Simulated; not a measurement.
# SiH3+ (singlet): PBE-QIDH, RKS PBE0, RPA-PBE over a scan of the distance Si1–H3, cc-pVDZ

Aim: run SiH3+ (singlet) with these functionals over a scan of the distance Si1–H3, and hold them against the top wave-function level at the same points.

Program: an electronic-structure code, Gaussian basis. Level of theory: cc-pVDZ, all electrons in the functionals, frozen cores in the correlation of double hybrids and RPA. These are calculated values, not measurements.

Plan: PBE-QIDH, RKS PBE0, RPA-PBE, at 1.161 Å; 1.321 Å; 1.472 Å; 1.631 Å; 1.839 Å; 2.050 Å; 2.395 Å; 2.754 Å; 3.185 Å; 4.012 Å; 4.924 Å (not every functional at every point).

26 further runs of the same task are left out: 6 for a known fault of the program, 1 for a mislabelled method, 15 that didn't finish, 4 set aside as unsound or not needed.

## 1. The geometry

The geometry derives from a PBE0/def2-TZVP stationary point (not a proven minimum). One bond is set to the value named and the two fragments are kept rigid.

4 atoms, charge 1, spin multiplicity 1.

Atoms are counted from 1 here; the program's logs count them from 0.

Bond lengths: Si1–H2 1.472 Å, Si1–H3 1.472 Å, Si1–H4 1.472 Å. Angles: H2–Si1–H3 120.0°, H2–Si1–H4 120.0°, H3–Si1–H4 120.0°.

Coordinates:

```xyz
4
charge 1, multiplicity 1
Si    0.0000    0.0000    0.0000
H     1.4719    0.0142   -0.0001
H    -0.7483    1.2676   -0.0029
H    -0.7237   -1.2818    0.0030
```

No dispersion term is added.

The geometry shown and the zero of energy belong to the point 1.472 Å. The yardstick, FCI, and other wave-function levels (R restricted, U unrestricted, valence and pair active spaces) come from earlier runs.

## 2. PBE-QIDH, 1.161 Å

Input file in.yaml:

```yaml
crystal:
  periodic: [false, false, false]
  atoms:
    - {symbol: Si, position_ang: [-0.005122, 0.008678, -0.000020]}
    - {symbol: H, position_ang: [1.466820, 0.022904, -0.000116]}
    - {symbol: H, position_ang: [-0.595313, 1.008473, -0.002311]}
    - {symbol: H, position_ang: [-0.728774, -1.273172, 0.002981]}
basis:
  gaussian: {orbitals: cc-pVDZ}
total_charge: 1
hamiltonian: {xc: {name: PBE-QIDH}}
correlation: {electrons: outside_noble_gas}
```

Run with:

```
> dft run in.yaml --threads 1 --pin off --events-out ev --progress --plain --max-ram 2393MiB
```

Standard output, cut to the lines that bear on the results:

```text
Functional definition: PBE-QIDH
  name "PBE-QIDH"
  cite "Brémond, Sancho-García, Pérez-Jiménez & Adamo, J. Chem. Phys. 141, 031101 (2014) doi:10.1063/1.4890314"
  cite "Perdew, Burke & Ernzerhof, Phys. Rev. Lett. 77, 3865 (1996) doi:10.1103/PhysRevLett.77.3865"
[...]
311 factors; integrals over basis functions are off by at most 1.3e-3 eV
[...]
mean field -7908.05566599 eV, -290.6156854525 hartree, gradient 2.6e-6 eV, S^2 0.000000; 0 other end points of the search recorded, 0 dependent functions left out
5 core orbitals not correlated: weight in the atoms' cores, before any rotation towards them, 1.000 or more for the frozen orbitals, at most 0.000 for the correlated occupied ones
reference -7908.05567404 eV, -290.6156857484 hartree; 3, 3 occupied and 25, 25 virtual orbitals, 311 factors
second order -2.58572400 eV of doubles, -0.00000000 eV of singles
Total energy: -7908.91758204 eV, -290.6473602832 hartree
```

Run time: 0.96 s. Hardware: 1 thread of Intel Xeon Platinum 8259CL at 2.50GHz, shared host.

## 3. PBE-QIDH, 1.321 Å

Input file in.yaml:

```yaml
crystal:
  periodic: [false, false, false]
  atoms:
    - {symbol: Si, position_ang: [-0.002487, 0.004213, -0.000010]}
    - {symbol: H, position_ang: [1.469456, 0.018438, -0.000106]}
    - {symbol: H, position_ang: [-0.674012, 1.141794, -0.002617]}
    - {symbol: H, position_ang: [-0.726139, -1.277636, 0.002991]}
basis:
  gaussian: {orbitals: cc-pVDZ}
total_charge: 1
hamiltonian: {xc: {name: PBE-QIDH}}
correlation: {electrons: outside_noble_gas}
```

Launched as before.

Standard output, cut to the lines that bear on the results:

```text
Functional definition: PBE-QIDH
  name "PBE-QIDH"
  cite "Brémond, Sancho-García, Pérez-Jiménez & Adamo, J. Chem. Phys. 141, 031101 (2014) doi:10.1063/1.4890314"
  cite "Perdew, Burke & Ernzerhof, Phys. Rev. Lett. 77, 3865 (1996) doi:10.1103/PhysRevLett.77.3865"
[...]
311 factors; integrals over basis functions are off by at most 1.4e-3 eV
[...]
mean field -7909.32885439 eV, -290.6624742634 hartree, gradient 1.6e-6 eV, S^2 0.000000; 0 other end points of the search recorded, 0 dependent functions left out
5 core orbitals not correlated: weight in the atoms' cores, before any rotation towards them, 1.000 or more for the frozen orbitals, at most 0.000 for the correlated occupied ones
reference -7909.32886251 eV, -290.6624745617 hartree; 3, 3 occupied and 25, 25 virtual orbitals, 311 factors
second order -2.58902827 eV of doubles, -0.00000000 eV of singles
Total energy: -7910.19187194 eV, -290.6941895730 hartree
```

Run time: 0.6 s. Hardware: 1 thread of Intel Xeon Platinum 8259CL at 2.50GHz, shared host.

## 4. PBE-QIDH, 1.472 Å

Input file in.yaml:

```yaml
crystal:
  periodic: [false, false, false]
  atoms:
    - {symbol: Si, position_ang: [0.000000, 0.000000, 0.000000]}
    - {symbol: H, position_ang: [1.471943, 0.014227, -0.000096]}
    - {symbol: H, position_ang: [-0.748293, 1.267623, -0.002905]}
    - {symbol: H, position_ang: [-0.723650, -1.281850, 0.003001]}
basis:
  gaussian: {orbitals: cc-pVDZ}
total_charge: 1
hamiltonian: {xc: {name: PBE-QIDH}}
correlation: {electrons: outside_noble_gas}
```

Same command.

Standard output, cut to the lines that bear on the results:

```text
Functional definition: PBE-QIDH
  name "PBE-QIDH"
  cite "Brémond, Sancho-García, Pérez-Jiménez & Adamo, J. Chem. Phys. 141, 031101 (2014) doi:10.1063/1.4890314"
  cite "Perdew, Burke & Ernzerhof, Phys. Rev. Lett. 77, 3865 (1996) doi:10.1103/PhysRevLett.77.3865"
[...]
311 factors; integrals over basis functions are off by at most 1.2e-3 eV
[...]
mean field -7909.61186776 eV, -290.6728748128 hartree, gradient 1.5e-6 eV, S^2 0.000000; 0 other end points of the search recorded, 0 dependent functions left out
5 core orbitals not correlated: weight in the atoms' cores, before any rotation towards them, 1.000 or more for the frozen orbitals, at most 0.000 for the correlated occupied ones
reference -7909.61187599 eV, -290.6728751152 hartree; 3, 3 occupied and 25, 25 virtual orbitals, 311 factors
second order -2.60908665 eV of doubles, -0.00000000 eV of singles
Total energy: -7910.48157154 eV, -290.7048358372 hartree
```

Run time: 0.6 s. Hardware: 1 thread of Intel Xeon Platinum 8259CL at 2.50GHz, shared host.

## 5. PBE-QIDH, 1.631 Å

Input file in.yaml:

```yaml
crystal:
  periodic: [false, false, false]
  atoms:
    - {symbol: Si, position_ang: [0.002619, -0.004436, 0.000010]}
    - {symbol: H, position_ang: [1.474561, 0.009794, -0.000086]}
    - {symbol: H, position_ang: [-0.826498, 1.400098, -0.003209]}
    - {symbol: H, position_ang: [-0.721029, -1.286287, 0.003011]}
basis:
  gaussian: {orbitals: cc-pVDZ}
total_charge: 1
hamiltonian: {xc: {name: PBE-QIDH}}
correlation: {electrons: outside_noble_gas}
```

Launched as before.

Standard output, cut to the lines that bear on the results:

```text
Functional definition: PBE-QIDH
  name "PBE-QIDH"
  cite "Brémond, Sancho-García, Pérez-Jiménez & Adamo, J. Chem. Phys. 141, 031101 (2014) doi:10.1063/1.4890314"
  cite "Perdew, Burke & Ernzerhof, Phys. Rev. Lett. 77, 3865 (1996) doi:10.1103/PhysRevLett.77.3865"
[...]
312 factors; integrals over basis functions are off by at most 1.4e-3 eV
[...]
mean field -7909.39290221 eV, -290.6648279770 hartree, gradient 3.8e-6 eV, S^2 0.000000; 0 other end points of the search recorded, 0 dependent functions left out
5 core orbitals not correlated: weight in the atoms' cores, before any rotation towards them, 1.000 or more for the frozen orbitals, at most 0.000 for the correlated occupied ones
reference -7909.39291056 eV, -290.6648282840 hartree; 3, 3 occupied and 25, 25 virtual orbitals, 312 factors
second order -2.64521201 eV of doubles, -0.00000000 eV of singles
Total energy: -7910.27464790 eV, -290.6972315335 hartree
```

Run time: 0.6 s. Hardware: 1 thread of Intel Xeon Platinum 8259CL at 2.50GHz, shared host.

From 1.472 Å: +20.0 kJ/mol.

## 6. PBE-QIDH, 1.839 Å

Input file in.yaml:

```yaml
crystal:
  periodic: [false, false, false]
  atoms:
    - {symbol: Si, position_ang: [0.006044, -0.010239, 0.000023]}
    - {symbol: H, position_ang: [1.477987, 0.003989, -0.000073]}
    - {symbol: H, position_ang: [-0.928807, 1.573415, -0.003606]}
    - {symbol: H, position_ang: [-0.717605, -1.292090, 0.003024]}
basis:
  gaussian: {orbitals: cc-pVDZ}
total_charge: 1
hamiltonian: {xc: {name: PBE-QIDH}}
correlation: {electrons: outside_noble_gas}
```

Same command.

Standard output, cut to the lines that bear on the results:

```text
Functional definition: PBE-QIDH
  name "PBE-QIDH"
  cite "Brémond, Sancho-García, Pérez-Jiménez & Adamo, J. Chem. Phys. 141, 031101 (2014) doi:10.1063/1.4890314"
  cite "Perdew, Burke & Ernzerhof, Phys. Rev. Lett. 77, 3865 (1996) doi:10.1103/PhysRevLett.77.3865"
[...]
313 factors; integrals over basis functions are off by at most 1.9e-3 eV
[...]
mean field -7908.72633513 eV, -290.6403320886 hartree, gradient 2.7e-6 eV, S^2 0.000000; 0 other end points of the search recorded, 0 dependent functions left out
5 core orbitals not correlated: weight in the atoms' cores, before any rotation towards them, 1.000 or more for the frozen orbitals, at most 0.000 for the correlated occupied ones
reference -7908.72634360 eV, -290.6403324001 hartree; 3, 3 occupied and 25, 25 virtual orbitals, 313 factors
second order -2.71320828 eV of doubles, -0.00000000 eV of singles
Total energy: -7909.63074636 eV, -290.6735685885 hartree
```

Wall time 0.6 s (1 thread of Intel Xeon Platinum 8259CL at 2.50GHz, shared host).

From 1.472 Å: +82.1 kJ/mol.

## 7. PBE-QIDH, 2.050 Å

Input file in.yaml:

```yaml
crystal:
  periodic: [false, false, false]
  atoms:
    - {symbol: Si, position_ang: [0.009520, -0.016127, 0.000037]}
    - {symbol: H, position_ang: [1.481463, -0.001899, -0.000059]}
    - {symbol: H, position_ang: [-1.032593, 1.749231, -0.004009]}
    - {symbol: H, position_ang: [-0.714130, -1.297977, 0.003038]}
basis:
  gaussian: {orbitals: cc-pVDZ}
total_charge: 1
hamiltonian: {xc: {name: PBE-QIDH}}
correlation: {electrons: outside_noble_gas}
```

The command is unchanged.

Standard output, cut to the lines that bear on the results:

```text
Functional definition: PBE-QIDH
  name "PBE-QIDH"
  cite "Brémond, Sancho-García, Pérez-Jiménez & Adamo, J. Chem. Phys. 141, 031101 (2014) doi:10.1063/1.4890314"
  cite "Perdew, Burke & Ernzerhof, Phys. Rev. Lett. 77, 3865 (1996) doi:10.1103/PhysRevLett.77.3865"
[...]
312 factors; integrals over basis functions are off by at most 1.5e-3 eV
[...]
mean field -7907.89586462 eV, -290.6098128604 hartree, gradient 6.5e-7 eV, S^2 0.000000; 0 other end points of the search recorded, 0 dependent functions left out
5 core orbitals not correlated: weight in the atoms' cores, before any rotation towards them, 1.000 or more for the frozen orbitals, at most 0.000 for the correlated occupied ones
reference -7907.89587316 eV, -290.6098131741 hartree; 3, 3 occupied and 25, 25 virtual orbitals, 312 factors
second order -2.80770533 eV of doubles, -0.00000000 eV of singles
Total energy: -7908.83177493 eV, -290.6442069301 hartree
```

Wall time 0.63 s (1 thread of Intel Xeon Platinum 8259CL at 2.50GHz, shared host).

From 1.472 Å: +159.2 kJ/mol.

## 8. PBE-QIDH, 2.395 Å

Input file in.yaml:

```yaml
crystal:
  periodic: [false, false, false]
  atoms:
    - {symbol: Si, position_ang: [0.015202, -0.025752, 0.000059]}
    - {symbol: H, position_ang: [1.487145, -0.011525, -0.000037]}
    - {symbol: H, position_ang: [-1.202290, 2.036701, -0.004667]}
    - {symbol: H, position_ang: [-0.708448, -1.307603, 0.003060]}
basis:
  gaussian: {orbitals: cc-pVDZ}
total_charge: 1
magnetization: {spin_polarized: true, initial_magnetization: 0}
hamiltonian: {xc: {name: PBE-QIDH}}
correlation: {electrons: outside_noble_gas}
```

Launched as before.

Standard output, cut to the lines that bear on the results:

```text
Functional definition: PBE-QIDH
  name "PBE-QIDH"
  cite "Brémond, Sancho-García, Pérez-Jiménez & Adamo, J. Chem. Phys. 141, 031101 (2014) doi:10.1063/1.4890314"
  cite "Perdew, Burke & Ernzerhof, Phys. Rev. Lett. 77, 3865 (1996) doi:10.1103/PhysRevLett.77.3865"
[...]
311 factors; integrals over basis functions are off by at most 1.7e-3 eV
[...]
mean field -7906.72455081 eV, -290.5667678720 hartree, gradient 1.1e-6 eV, S^2 0.425232; 2 other end points of the search recorded, 0 dependent functions left out
5 core orbitals not correlated: weight in the atoms' cores, before any rotation towards them, 1.000 or more for the frozen orbitals, at most 0.000 for the correlated occupied ones
reference -7906.72455980 eV, -290.5667682023 hartree; 3, 3 occupied and 25, 25 virtual orbitals, 311 factors
second order -2.37469265 eV of doubles, -0.00000000 eV of singles
Total energy: -7907.51612402 eV, -290.5958576507 hartree
```

Wall time 2.1 s (1 thread of Intel Xeon Platinum 8259CL at 2.50GHz, shared host).

From the report: ⟨S²⟩ of the determinant 0.425 (pure singlet: 0.00).

From 1.472 Å: +286.1 kJ/mol.

## 9. PBE-QIDH, 2.754 Å

Input file in.yaml:

```yaml
crystal:
  periodic: [false, false, false]
  atoms:
    - {symbol: Si, position_ang: [0.021115, -0.035769, 0.000082]}
    - {symbol: H, position_ang: [1.493058, -0.021542, -0.000014]}
    - {symbol: H, position_ang: [-1.378873, 2.335838, -0.005353]}
    - {symbol: H, position_ang: [-0.702535, -1.317619, 0.003083]}
basis:
  gaussian: {orbitals: cc-pVDZ}
total_charge: 1
magnetization: {spin_polarized: true, initial_magnetization: 0}
hamiltonian: {xc: {name: PBE-QIDH}}
correlation: {electrons: outside_noble_gas}
```

The command is unchanged.

Standard output, cut to the lines that bear on the results:

```text
Functional definition: PBE-QIDH
  name "PBE-QIDH"
  cite "Brémond, Sancho-García, Pérez-Jiménez & Adamo, J. Chem. Phys. 141, 031101 (2014) doi:10.1063/1.4890314"
  cite "Perdew, Burke & Ernzerhof, Phys. Rev. Lett. 77, 3865 (1996) doi:10.1103/PhysRevLett.77.3865"
[...]
314 factors; integrals over basis functions are off by at most 1.2e-3 eV
[...]
mean field -7906.20492025 eV, -290.5476718011 hartree, gradient 1.5e-6 eV, S^2 0.773909; 3 other end points of the search recorded, 0 dependent functions left out
5 core orbitals not correlated: weight in the atoms' cores, before any rotation towards them, 1.000 or more for the frozen orbitals, at most 0.000 for the correlated occupied ones
reference -7906.20493000 eV, -290.5476721594 hartree; 3, 3 occupied and 25, 25 virtual orbitals, 314 factors
second order -2.07394048 eV of doubles, -0.00000000 eV of singles
Total energy: -7906.89624350 eV, -290.5730774617 hartree
```

Run time: 2.3 s. Hardware: 1 thread of Intel Xeon Platinum 8259CL at 2.50GHz, shared host.

From the report: ⟨S²⟩ of the determinant 0.774 (pure singlet: 0.00). The determinant is far from a pure spin state, so its energy mixes those of several spin states (harmless only where they are near-degenerate, as at dissociation).

From 1.472 Å: +345.9 kJ/mol.

## 10. PBE-QIDH, 3.185 Å

Input file in.yaml:

```yaml
crystal:
  periodic: [false, false, false]
  atoms:
    - {symbol: Si, position_ang: [0.028214, -0.047794, 0.000110]}
    - {symbol: H, position_ang: [1.500156, -0.033567, 0.000014]}
    - {symbol: H, position_ang: [-1.590872, 2.694968, -0.006176]}
    - {symbol: H, position_ang: [-0.695436, -1.329645, 0.003111]}
basis:
  gaussian: {orbitals: cc-pVDZ}
total_charge: 1
magnetization: {spin_polarized: true, initial_magnetization: 0}
hamiltonian: {xc: {name: PBE-QIDH}}
correlation: {electrons: outside_noble_gas}
```

Same command.

Standard output, cut to the lines that bear on the results:

```text
Functional definition: PBE-QIDH
  name "PBE-QIDH"
  cite "Brémond, Sancho-García, Pérez-Jiménez & Adamo, J. Chem. Phys. 141, 031101 (2014) doi:10.1063/1.4890314"
  cite "Perdew, Burke & Ernzerhof, Phys. Rev. Lett. 77, 3865 (1996) doi:10.1103/PhysRevLett.77.3865"
[...]
314 factors; integrals over basis functions are off by at most 1.2e-3 eV
[...]
mean field -7905.97890088 eV, -290.5393657424 hartree, gradient 3.0e-6 eV, S^2 0.928279; 3 other end points of the search recorded, 0 dependent functions left out
5 core orbitals not correlated: weight in the atoms' cores, before any rotation towards them, 1.000 or more for the frozen orbitals, at most 0.000 for the correlated occupied ones
reference -7905.97891152 eV, -290.5393661334 hartree; 3, 3 occupied and 25, 25 virtual orbitals, 314 factors
second order -1.97788177 eV of doubles, -0.00000000 eV of singles
Total energy: -7906.63820545 eV, -290.5635947383 hartree
```

Run time: 1.8 s. Hardware: 1 thread of Intel Xeon Platinum 8259CL at 2.50GHz, shared host.

From the report: ⟨S²⟩ of the determinant 0.928 (pure singlet: 0.00). The determinant is far from a pure spin state, so its energy mixes those of several spin states (harmless only where they are near-degenerate, as at dissociation).

From 1.472 Å: +370.8 kJ/mol.

(Continued in part 2 of 3.)
